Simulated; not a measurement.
**AlNi: computed property card**

AlNi:
```
CELL_PARAMETERS angstrom
      2.89321     0.00000     0.00000
      0.00000     2.89321     0.00000
      0.00000     0.00000     2.89321
ATOMIC_POSITIONS crystal
  Al 0.00000 0.00000 0.00000
  Ni 0.50000 0.50000 0.50000
```

Space group Pm-3m (No. 221), CsCl type; conventional cell a = b = c = 2.8932 Å, α = β = γ = 90.00°.

Method: DFT-PBE with PAW potentials. Structure relaxed to zero pressure with the same functional. Other levels are named where they apply.

Cell and energy:

Volume per atom: 12.11 Å³
Density: 5.87 g/cm³
Formation energy from the elements (no fitted shifts): -0.65 eV/atom

Electronic structure:

- Electronic character = metallic (no gap)
- Density of states at the Fermi level = 0.43 states/eV per atom (mean over ±0.08 eV)

Magnetism:

* **Magnetic order**: non-magnetic (starting moments vanished)

Mechanics:

- Bulk modulus (Birch–Murnaghan fit) = 159 GPa
- Pressure derivative B′ = 4.3
- Elastic constants (relaxed ions, GPa) = C11 = 205, C12 = 136, C44 = 117
- Mechanical stability = stable (all eigenvalues of C positive)
- Hill bulk and shear moduli = 159 and 71.7 GPa
- Young's modulus = 187 GPa
- Poisson's ratio = 0.30
- Debye temperature from the elastic constants = 506 K

Phonons:

- Highest zone-centre frequency = 289 cm⁻¹
- Zone-centre stability = no imaginary mode at Γ
- Dynamical stability on the path = stable (no imaginary branch)
- Zero-point energy = 41.6 meV/atom
- Vibrational entropy at 300 K = 26.7 J/(K·mol of atoms)

Charges:

- Bader charges = Al +1.67, Ni -1.67 e

Measured values beside these (the calculation is for a static lattice, so differences also hold thermal and zero-point effects unless the basis says static lattice):

| quantity | measured | PBE | basis and source |
|---|---|---|---|
| a (Å) | 2.882 | 2.893 | static lattice; 0 K; as given in H. Levämäki, M. P. J. Punkkinen, K. Kokko et al., Physical Review B (2014), arXiv:1402.3671 |
| B₀ (GPa) | 156 | 159 | room temperature; as given in arXiv:1910.09660 |
| ΔH_f (eV/atom) | -0.64 | -0.65 | room temperature; 298 K; as given in Amanda Wang, Ryan Kingsbury, Matthew McDermott et al., Scientific Reports (2021), doi:10.1038/s41598-021-94550-5 |

The cell was relaxed with PBE under the symmetry of its start. The workflow began spin-polarised and lost its moments. As this level gives no gap, shear constants depend on the k-mesh and smearing (Fermi–Dirac, 0.1 eV here). As this level gives no gap, phonon frequencies hold no LO–TO term and depend on the k-mesh and smearing (Fermi–Dirac, 0.1 eV here). The references are the lowest solids computed at this level, not always the standard phases.

Potentials: the later of the program's two PAW sets.
